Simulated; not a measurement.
# Al(NH2)3 (AlN3H6): one molecule under many settings

Aim: run Al(NH2)3 (AlN3H6) under a spread of inputs, and see what each costs and gives.

Program: an electronic-structure code, Gaussian basis. Level of theory: the settings change from run to run. These are calculated values, not measurements.

## 1. The geometry

The structure was relaxed beforehand with r2SCAN-D4/def2-SVP.

10 atoms, charge 0, spin multiplicity 1.

Atoms are counted from 1 here; the program's logs count them from 0.

Bond lengths: Al1–N2 1.779 Å, Al1–N5 1.779 Å, Al1–N8 1.779 Å, N2–H3 1.014 Å, N2–H4 1.014 Å, N5–H6 1.014 Å, N5–H7 1.014 Å, N8–H9 1.014 Å, N8–H10 1.014 Å. Angles: N2–Al1–N5 120.2°, N2–Al1–N8 119.9°, N5–Al1–N8 120.0°, Al1–N2–H3 125.3°, Al1–N2–H4 125.5°, H3–N2–H4 109.2°, Al1–N5–H6 125.3°, Al1–N5–H7 125.5°, H6–N5–H7 109.2°, Al1–N8–H9 125.4°, Al1–N8–H10 125.4°, H9–N8–H10 109.2°.

## 2. PBE/def2-TZVP

Options: charge -1, multiplicity 2, D3(BJ) dispersion.

in.yaml

```yaml
crystal:
  periodic: [false, false, false]
  atoms:
    - {symbol: Al, position_ang: [0.000427, 0.001818, -0.000575]}
    - {symbol: N, position_ang: [1.779055, -0.009178, -0.009314]}
    - {symbol: H, position_ang: [2.359265, -0.811281, -0.230640]}
    - {symbol: H, position_ang: [2.373895, 0.782982, 0.208571]}
    - {symbol: N, position_ang: [-0.883433, 1.545349, 0.003773]}
    - {symbol: H, position_ang: [-1.867050, 1.657227, 0.224784]}
    - {symbol: H, position_ang: [-0.484890, 2.452617, -0.212821]}
    - {symbol: N, position_ang: [-0.895383, -1.534756, 0.004268]}
    - {symbol: H, position_ang: [-0.500955, -2.443427, 0.222386]}
    - {symbol: H, position_ang: [-1.880921, -1.641351, -0.210433]}
basis:
  gaussian: {orbitals: def2-TZVP}
total_charge: -1
magnetization: {spin_polarized: true, initial_magnetization: 1}
hamiltonian: {xc: {name: PBE}, dispersion: d3bj}
scf: {omitted_lower_state_checks: [starts]}
```

Command:

```bash
$ dft run in.yaml --threads 2 --pin off --events-out ev --progress --plain --max-ram 4352MiB
```

Log:

```text
Functional definition: PBE
  name "PBE"
  cite "Perdew, Burke & Ernzerhof, Phys. Rev. Lett. 77, 3865 (1996) doi:10.1103/PhysRevLett.77.3865"
  parent pbe
  parameter kappa = 0.804
  parameter beta = 0.06672455060314922
  exchange = pbe_x(kappa = kappa, mu = beta*pi^2/3)
  correlation = pbe_c(beta = beta)
these checks for a lower state are left out or cut short: starts
988 factors; their error is unknown
mean field evaluation 1: about -11142.6128 eV, gradient 6.6e1 eV
mean field evaluation 2: about -11080.8102 eV, gradient 1.2e2 eV
mean field evaluation 4: about -11159.2024 eV, gradient 4.7e0 eV
mean field evaluation 8: about -11159.3270 eV, gradient 1.1e-1 eV
mean field evaluation 16: about -11159.3089 eV, gradient 3.1e-4 eV
mean field -11159.30892051 eV, -410.0970387774 hartree, gradient 8.9e-5 eV, S^2 0.751618; 0 other end points of the search recorded, 0 dependent functions left out
reference -11159.30897105 eV, -410.0970406349 hartree; 21, 20 occupied and 145, 146 virtual orbitals, 988 factors
Total energy: -11159.46729335 eV, -410.1028588720 hartree
Checks for a lower state left out: starts
```

Wall time 3.5 s (2 threads of Arm Neoverse V2, shared host).

⟨S²⟩ 0.752.

## 3. B3LYP5/def2-SVP

Set apart from the defaults: density fitting with def2-universal-jkfit.

Edit in.yaml of step 2 so:

```diff
@@ -14,6 +14,4 @@
 basis:
-  gaussian: {orbitals: def2-TZVP}
-total_charge: -1
-magnetization: {spin_polarized: true, initial_magnetization: 1}
-hamiltonian: {xc: {name: PBE}, dispersion: d3bj}
-scf: {omitted_lower_state_checks: [starts]}
+  gaussian: {orbitals: def2-SVP, fitting: {mean_field: def2-universal-jkfit}}
+hamiltonian: {xc: {name: B3LYP5}}
+output: {forces: true}
```

Same command.

Log, cut to the lines that bear on the results:

```text
Functional definition: B3LYP5
  name "B3LYP5"
  cite "Stephens, Devlin, Chabalowski & Frisch, J. Phys. Chem. 98, 11623 (1994) doi:10.1021/j100096a001"
  cite "Becke, Phys. Rev. A 38, 3098 (1988) doi:10.1103/PhysRevA.38.3098"
  cite "Lee, Yang & Parr, Phys. Rev. B 37, 785 (1988) doi:10.1103/PhysRevB.37.785"
  cite "Vosko, Wilk & Nusair, Can. J. Phys. 58, 1200 (1980) doi:10.1139/p80-159"
[...]
467 factors; integrals over basis functions are off by at most 1.8e-1 eV
[...]
mean field -11158.65461627 eV, -410.0729935401 hartree, gradient 2.4e-5 eV, S^2 0.000000; 0 other end points of the search recorded, 0 dependent functions left out
[...]
reference -11158.65487872 eV, -410.0730031849 hartree; 20, 20 occupied and 70, 70 virtual orbitals, 467 factors
Total energy: -11158.65487872 eV, -410.0730031849 hartree
Atom 0 at     0.000427     0.001818    -0.000575 Å, force    -0.000197    -0.002653     0.000808 eV/Å
Atom 1 at     1.779055    -0.009178    -0.009314 Å, force     0.066642     0.001704     0.000973 eV/Å
Atom 2 at     2.359265    -0.811281    -0.230640 Å, force     0.002101    -0.034072    -0.015865 eV/Å
Atom 3 at     2.373895     0.782982     0.208571 Å, force     0.003326     0.036871     0.015131 eV/Å
Atom 4 at    -0.883433     1.545349     0.003773 Å, force    -0.028881     0.058047    -0.000014 eV/Å
Atom 5 at    -1.867050     1.657227     0.224784 Å, force    -0.033668    -0.014824     0.017235 eV/Å
Atom 6 at    -0.484890     2.452617    -0.212821 Å, force     0.030251     0.019167    -0.017233 eV/Å
Atom 7 at    -0.895383    -1.534756     0.004268 Å, force    -0.033263    -0.055929    -0.000540 eV/Å
Atom 8 at    -0.500955    -2.443427     0.222386 Å, force     0.028945    -0.022275     0.015481 eV/Å
Atom 9 at    -1.880921    -1.641351    -0.210433 Å, force    -0.035255     0.013964    -0.015976 eV/Å
Dipole moment:     0.000133     0.000374     0.000983 e Å
```

It took 1.1 s on 2 threads of Arm Neoverse V2, shared host.

Largest force 0.067 eV/Å, dipole 0.01 D.

## 4. wB97X/def2-mTZVPP

This run has unrestricted orbitals, the search for lower states set to off.

Edit in.yaml of step 3 so:

```diff
@@ -14,4 +14,6 @@
 basis:
-  gaussian: {orbitals: def2-SVP, fitting: {mean_field: def2-universal-jkfit}}
-hamiltonian: {xc: {name: B3LYP5}}
+  gaussian: {orbitals: def2-mTZVPP}
+magnetization: {spin_polarized: true, initial_magnetization: 0}
+hamiltonian: {xc: {name: wB97X}}
+scf: {lower_state_search: off}
 output: {forces: true}
```

Same command.

Log, cut to the lines that bear on the results:

```text
Functional definition: wB97X
  name "wB97X"
  cite "Chai & Head-Gordon, J. Chem. Phys. 128, 084106 (2008) doi:10.1063/1.2834918"
  cite "Becke, J. Chem. Phys. 107, 8554 (1997) doi:10.1063/1.475007"
[...]
  # The coefficients of nought are those of the uniform gas.
[...]
      + exact_x_lr(omega)
[...]
      + integral(e_c_pw_opposite_spin*poly(b97_u_opposite, 1, cos1, cos2, cos3, cos4))
[...]
1044 factors; their error is unknown
283 factors; integrals over basis functions are off by at most 8.1e-6 eV
[...]
mean field -11168.47706490 eV, -410.4339618696 hartree, gradient 8.0e-6 eV, S^2 0.000000; 0 other end points of the search recorded, 0 dependent functions left out
[...]
reference -11168.47703637 eV, -410.4339608208 hartree; 20, 20 occupied and 104, 104 virtual orbitals, 1044 factors
Total energy: -11168.47703637 eV, -410.4339608208 hartree
[...]
Atom 1 at     1.779055    -0.009178    -0.009314 Å, force     0.412756    -0.001862    -0.000004 eV/Å
Atom 2 at     2.359265    -0.811281    -0.230640 Å, force    -0.244871     0.280940     0.085456 eV/Å
Atom 3 at     2.373895     0.782982     0.208571 Å, force    -0.250001    -0.274106    -0.084528 eV/Å
Atom 4 at    -0.883433     1.545349     0.003773 Å, force    -0.202213     0.358799     0.001389 eV/Å
Atom 5 at    -1.867050     1.657227     0.224784 Å, force     0.362142    -0.075903    -0.083772 eV/Å
Atom 6 at    -0.484890     2.452617    -0.212821 Å, force    -0.116010    -0.354338     0.081900 eV/Å
Atom 7 at    -0.895383    -1.534756     0.004268 Å, force    -0.207590    -0.355745     0.000405 eV/Å
Atom 8 at    -0.500955    -2.443427     0.222386 Å, force    -0.115838     0.351398    -0.084500 eV/Å
Atom 9 at    -1.880921    -1.641351    -0.210433 Å, force     0.361685     0.073156     0.082576 eV/Å
Dipole moment:     0.000185     0.000531     0.000925 e Å
Checks for a lower state left out: stability, starts, cluster_reference, orbital_swaps, neighbouring_geometries, increment
```

It took 4.9 s on 2 threads of Arm Neoverse V2, shared host.

Largest force 0.413 eV/Å, dipole 0.01 D, ⟨S²⟩ 0.000.

## 5. PBE-QIDH/def2-SVPD

Options: coordinates scaled by 0.92, the search for lower states set to off.

in.yaml

```yaml
crystal:
  periodic: [false, false, false]
  atoms:
    - {symbol: Al, position_ang: [0.000393, 0.001673, -0.000529]}
    - {symbol: N, position_ang: [1.636730, -0.008444, -0.008568]}
    - {symbol: H, position_ang: [2.170524, -0.746379, -0.212189]}
    - {symbol: H, position_ang: [2.183984, 0.720343, 0.191886]}
    - {symbol: N, position_ang: [-0.812759, 1.421721, 0.003472]}
    - {symbol: H, position_ang: [-1.717686, 1.524649, 0.206801]}
    - {symbol: H, position_ang: [-0.446099, 2.256407, -0.195796]}
    - {symbol: N, position_ang: [-0.823752, -1.411975, 0.003927]}
    - {symbol: H, position_ang: [-0.460878, -2.247952, 0.204595]}
    - {symbol: H, position_ang: [-1.730448, -1.510043, -0.193598]}
basis:
  gaussian: {orbitals: def2-SVPD}
hamiltonian: {xc: {name: PBE-QIDH}}
scf: {lower_state_search: off}
```

Same command.

Log, cut to the lines that bear on the results:

```text
Functional definition: PBE-QIDH
  name "PBE-QIDH"
  cite "Brémond, Sancho-García, Pérez-Jiménez & Adamo, J. Chem. Phys. 141, 031101 (2014) doi:10.1063/1.4890314"
  cite "Perdew, Burke & Ernzerhof, Phys. Rev. Lett. 77, 3865 (1996) doi:10.1103/PhysRevLett.77.3865"
[...]
1268 factors; integrals over basis functions are off by at most 9.7e-4 eV
[...]
mean field -11142.57717400 eV, -409.4821584345 hartree, gradient 4.1e-6 eV, S^2 0.000000; 0 other end points of the search recorded, 0 dependent functions left out
8 core orbitals not correlated: weight in the atoms' cores, before any rotation towards them, 1.000 or more for the frozen orbitals, at most 0.000 for the correlated occupied ones
reference -11142.57718868 eV, -409.4821589739 hartree; 12, 12 occupied and 112, 112 virtual orbitals, 1268 factors
second order -18.35805268 eV of doubles, -0.00000000 eV of singles
Total energy: -11148.69653957 eV, -409.7070409713 hartree
Checks for a lower state left out: stability, starts, cluster_reference, orbital_swaps, neighbouring_geometries, increment
```

It took 1.8 s on 2 threads of Arm Neoverse V2, shared host.

## 6. The runs in one table

```
             level  charge  multiplicity  geometry  functions  energy (eV)   time
     PBE/def2-TZVP      -1             2   relaxed        166   -11159.467  3.5 s
   B3LYP5/def2-SVP       0             1   relaxed         90   -11158.655  1.1 s
 wB97X/def2-mTZVPP       0             1   relaxed        124   -11168.477  4.9 s
PBE-QIDH/def2-SVPD       0             1    scaled        132   -11148.697  1.8 s
```

## 7. Results

| quantity | value |
| --- | --- |
| runs | 4 |
| quickest | B3LYP5/def2-SVP, 1.1 s |
| slowest | wB97X/def2-mTZVPP, 4.9 s |
| spread of total energies, same state and geometry | 9.8 eV |
| dipole, same state and geometry | 0.01 to 0.01 D |

Run time spans a factor of 5, from B3LYP5/def2-SVP to wB97X/def2-mTZVPP. The jobs differ in tasks and options as well as level. Total energies at one charge and spin differ by 10 eV between levels, so only differences within one level mean anything. At the r2SCAN-D4/def2-SVP geometry and in the same state, runs without warnings or point charges leave forces up to 0.41 eV/Å (wB97X/def2-mTZVPP).
